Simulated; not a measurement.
**Property card for Mg2Si**

Mg₂Si:
```
Mg2Si
1.0
    0.00000     3.16900     3.16900
    3.16900     0.00000     3.16900
    3.16900     3.16900     0.00000
Si Mg
1 2
Direct
  0.00000   0.00000   0.00000
  0.25000   0.25000   0.25000
  0.75000   0.75000   0.75000
```

Space group Fm-3m (No. 225), fluorite or antifluorite type; conventional cell a = 6.338 Å, b = 6.338 Å, c = 6.338 Å, α = 90.00°, β = 90.00°, γ = 90.00°.

Method: DFT-r²SCAN with PAW potentials. The cell and atoms are relaxed at this level. Other levels are named where they apply.

### Cell and energy

| Quantity | Result |
|---|---|
| Volume per atom | 21.22 Å³ |
| Density | 2.00 g/cm³ |
| Formation energy from the elements (no fitted shifts) | -0.20 eV/atom |

### Electronic structure

| Item | Value |
|---|---|
| Band gap | 0.45 eV (indirect) |
| Valence-band maximum | at Γ |
| Conduction-band minimum | at X (3 equivalent valleys) |
| Smallest direct gap on the standard path | 2.48 eV |
| Electron effective mass | 0.19, 0.19, 0.56 mₑ (principal values) |
| Weight of the conduction-edge state by species (Voronoi cells) | Mg 75 %, Si 25 % |
| Hole effective mass, band 1 of 3 at the edge | 0.34 along [100], 7.5 along [110], 0.94 along [111] (mₑ) |
| Hole effective mass, band 2 of 3 at the edge | 0.34 along [100], 0.34 along [110], 0.94 along [111] (mₑ) |
| Hole effective mass, band 3 of 3 at the edge | 0.17 along [100], 0.12 along [110], 0.10 along [111] (mₑ) |
| Weight of the valence-edge state by species (Voronoi cells) | Si 70 %, Mg 30 % |
| HSE06 gap on the r²SCAN cell | 0.56 eV |

### Mechanics

| Quantity | Value |
|---|---|
| Bulk modulus (Birch–Murnaghan fit) | 58.1 GPa |
| Pressure derivative B′ | 4.0 |
| Elastic constants (relaxed ions, GPa) | C11 = 128, C12 = 23.2, C44 = 50.2 |
| Mechanical stability | stable (all eigenvalues of C positive) |
| Hill bulk and shear moduli | 58.2 and 51.1 GPa |
| Young's modulus | 119 GPa |
| Poisson's ratio | 0.16 |
| Debye temperature from the elastic constants | 597 K |

### Dielectric response

| Item | Result |
|---|---|
| Electronic dielectric constant ε∞ (DFPT) | 12.8 |
| Static dielectric constant ε0 (ions relaxed, cell fixed) | 19.7 |
| Born charges (a third of the trace) | Si -3.60, Mg +1.80 e |

### Phonons

| Item | Result |
|---|---|
| Highest zone-centre frequency (without LO–TO term) | 284 cm⁻¹ |
| Zone-centre stability | no imaginary mode at Γ |
| Dynamical stability on the path | stable (no imaginary branch) |
| Zero-point energy | 42.8 meV/atom |
| Vibrational entropy at 300 K | 25.2 J/(K·mol of atoms) |

### Charges

| Item | Value |
|---|---|
| Bader charges | Si -3.11, Mg +1.56 e |

Measured values beside these (the calculation is for a static lattice, so differences also hold thermal and zero-point effects unless the basis says static lattice):

| quantity | measured | r²SCAN | basis and source |
|---|---|---|---|
| gap (eV) | 0.77 | 0.45; HSE06 0.56 | indirect, Γ–X; temperature not stated; as given in Byungki Ryu, Sungjin Park, Eun-Ae Choi et al., Journal of the Korean Physical Society (2019), arXiv:1905.06140 |
| B₀ (GPa) | 55.0 | 58.1 | temperature not stated; sources disagree; as given in M. Råsander, M. A. Moram, The Journal of Chemical Physics (2015), arXiv:1505.02379 |
| C11 (GPa) | 121 | 128 | temperature not stated; as given in M. Råsander, M. A. Moram, The Journal of Chemical Physics (2015), arXiv:1505.02379 |
| C12 (GPa) | 22.0 | 23.2 | temperature not stated; as given in M. Råsander, M. A. Moram, The Journal of Chemical Physics (2015), arXiv:1505.02379 |
| C44 (GPa) | 46.0 | 50.2 | temperature not stated; as given in M. Råsander, M. A. Moram, The Journal of Chemical Physics (2015), arXiv:1505.02379 |
| ΔH_f (eV/atom) | -0.27 | -0.20 | room temperature; 298 K; as given in Amanda Wang, Ryan Kingsbury, Matthew McDermott et al., Scientific Reports (2021), doi:10.1038/s41598-021-94550-5 |

The r²SCAN relaxation kept the symmetry of its start. The references are the lowest solids computed at this level, not always the standard phases.

Potentials: the later of the program's two PAW sets.
